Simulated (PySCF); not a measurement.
# HF (hydrogen fluoride): TPSS/cc-pVTZ

What is the energy change on altering one bond length of HF (hydrogen fluoride) at TPSS/cc-pVTZ? The job is set up through a Python script.

The results are computed with PySCF 2.14.0.

4 further runs of the same task are left out: 4 set aside as unsound or not needed.

**Experimental background.**

NIST CCCBDB quotes, for the gas: dipole moment 1.82 D.

The runs below are set against these values where they give the same quantity.

## Step 1: The structure to begin with

The species is HF (2 atoms), meant as a singlet with charge 0. As SMILES, `F`. Geometry: relaxed at PBE0-D4/def2-TZVP.

Bond lengths: F1–H2 0.920 Å.

## Step 2: A single-point energy at TPSS/cc-pVTZ

File input.py:

```python
# F
from pyscf import gto, dft

mol = gto.M(
    atom='''
F   -0.390000   0.144600  -0.196400
H    0.390000  -0.144600   0.196400
''',
    basis='cc-pvtz',
    max_memory=1860,
    verbose=3,
)

ks = dft.RKS(mol, xc='tpss')
ks.grids.level = 5
ks.conv_tol = 1e-10
ks.kernel()
if not ks.converged:
    ks = ks.newton().run(ks.mo_coeff, ks.mo_occ)

e_tot = ks.e_tot
print('Final energy', e_tot)
```

The run is started by

```
$ OMP_NUM_THREADS=1 python input.py
```

Output:

```text
converged SCF energy = -100.484147820559
Final energy -100.4841478205588
```

Run time: 3.6 s. Hardware: 1 thread of Arm Neoverse V1, shared host; peak memory 0.26 GiB.

## Step 3: The distorted shape, same level

File input.py:

```python
from pyscf import gto, dft

mol = gto.M(
    atom='F -0.507038 0.187994 -0.255339; H 0.390000 -0.144600 0.196400',
    verbose=4,
    max_memory=1860,
    spin=0,
    basis='cc-pvtz',
    charge=0,
)

mf = dft.RKS(mol, xc='tpss')
mf.conv_tol = 1e-10
mf.grids.level = 5
mf.kernel()
if not mf.converged:
    mf = mf.newton().run(mf.mo_coeff, mf.mo_occ)

e_final = mf.e_tot
print('E = %.10f Eh' % e_final)
```

The run is started by

```
$ OMP_NUM_THREADS=1 python input.py
```

Output:

```text
PySCF version 2.14.0

[INPUT] num. atoms = 2
[INPUT] num. electrons = 10
[INPUT] charge = 0
[INPUT] spin (= nelec alpha-beta = 2S) = 0
[INPUT] symmetry False subgroup None
[INPUT] Mole.unit = angstrom
[INPUT] Symbol           X                Y                Z      unit          X                Y                Z       unit  Magmom
[INPUT]  1 F     -0.507038000000   0.187994000000  -0.255339000000 AA   -0.958162954747   0.355257173061  -0.482520778920 Bohr   0.0
[INPUT]  2 H      0.390000000000  -0.144600000000   0.196400000000 AA    0.736993188580  -0.273254397612   0.371142210865 Bohr   0.0

nuclear repulsion = 4.50150733177764
number of shells = 15
number of NR pGTOs = 58
number of NR cGTOs = 44
basis = cc-pvtz
ecp = {}

******** <class 'pyscf.dft.rks.RKS'> ********
method = RKS
initial guess = minao
damping factor = 0
level_shift factor = 0
DIIS = <class 'pyscf.scf.diis.CDIIS'>
diis_start_cycle = 1
diis_space = 8
diis_damp = 0
SCF conv_tol = 1e-10
SCF conv_tol_grad = None
SCF max_cycles = 50
direct_scf = True
direct_scf_tol = 1e-13
XC library pyscf.dft.libxc version 7.0.0
    S. Lehtola, C. Steigemann, M. J.T. Oliveira, and M. A.L. Marques.,  SoftwareX 7, 1–5 (2018)
XC functionals = tpss
    J. Tao, J. P. Perdew, V. N. Staroverov, and G. E. Scuseria.,  Phys. Rev. Lett. 91, 146401 (2003)
    J. Tao, J. P. Perdew, V. N. Staroverov, and G. E. Scuseria.,  Phys. Rev. Lett. 91, 146401 (2003)
radial grids:
    Treutler-Ahlrichs [JCP 102, 346 (1995); DOI:10.1063/1.469408] (M4) radial grids

becke partition: Becke, JCP 88, 2547 (1988); DOI:10.1063/1.454033
pruning grids: <function nwchem_prune>
grids dens level: 5
symmetrized grids: False
atomic radii adjust function: <function treutler_atomic_radii_adjust>
small_rho_cutoff = 0
Set gradient conv threshold to 1e-05
Initial guess from minao.
tot grids = 67424
init E= -100.367719756827
  HOMO = -0.444587156868727  LUMO = -0.0376023222093433  gap/eV = 11.07462
cycle= 1 E= -100.415448992505  delta_E= -0.0477  |g|= 0.576  |ddm|= 0.728
  HOMO = -0.181523019322577  LUMO = 0.00201235552734147  gap/eV = 4.99425
cycle= 2 E= -100.261772193851  delta_E= 0.154  |g|= 1.17  |ddm|= 0.674
  HOMO = -0.331291701639093  LUMO = -0.0302830762024673  gap/eV = 8.19086
cycle= 3 E= -100.471380180396  delta_E= -0.21  |g|= 0.0187  |ddm|= 0.432
  HOMO = -0.329435371268966  LUMO = -0.0283511203263522  gap/eV = 8.19292
cycle= 4 E= -100.471423297621  delta_E= -4.31e-05  |g|= 0.00766  |ddm|= 0.00929
  HOMO = -0.33045570488395  LUMO = -0.0292228868869113  gap/eV = 8.19696
cycle= 5 E= -100.471430149189  delta_E= -6.85e-06  |g|= 0.00151  |ddm|= 0.00303
  HOMO = -0.330718422616105  LUMO = -0.0292386596754746  gap/eV = 8.20368
cycle= 6 E= -100.471430548399  delta_E= -3.99e-07  |g|= 0.000128  |ddm|= 0.000765
  HOMO = -0.330698346949557  LUMO = -0.0292349345728393  gap/eV = 8.20324
cycle= 7 E= -100.471430551381  delta_E= -2.98e-09  |g|= 4.97e-06  |ddm|= 5.88e-05
  HOMO = -0.330698112059678  LUMO = -0.0292339807195621  gap/eV = 8.20326
cycle= 8 E= -100.471430551387  delta_E= -5.94e-12  |g|= 5.63e-07  |ddm|= 4.48e-06
  HOMO = -0.330697928018086  LUMO = -0.0292340483321691  gap/eV = 8.20325
Extra cycle  E= -100.471430551387  delta_E= 9.95e-14  |g|= 1.06e-06  |ddm|= 7.59e-07
converged SCF energy = -100.471430551387
E = -100.4714305514 Eh
```

Wall time 3.6 s (1 thread of Arm Neoverse V1, shared host); peak memory 0.26 GiB.

## Step 4: Results

At TPSS/cc-pVTZ:

```
                                                         quantity          value
                                        first shape: total energy  -100.48415 Eh
                                       first shape: dipole moment         1.79 D
                                         first shape: HOMO energy       -9.28 eV
                                         first shape: LUMO energy        0.42 eV
                                       first shape: HOMO–LUMO gap        9.70 eV
                                    distorted shape: total energy  -100.47143 Eh
                                   distorted shape: dipole moment         1.96 D
                                     distorted shape: HOMO energy       -9.00 eV
                                     distorted shape: LUMO energy       -0.80 eV
                                   distorted shape: HOMO–LUMO gap        8.20 eV
energy change with the F1–H2 bond stretched from 0.920 to 1.058 Å       0.346 eV
```

What this shows: With the F1–H2 bond stretched from 0.920 to 1.058 Å the energy rises by 0.35 eV (8.0 kcal/mol). The first shape isn't relaxed at this level, so the change isn't measured from a minimum. The measured dipole moment is 1.82 D (NIST CCCBDB); the computed value is 0.03 D (1.8 %) too low.
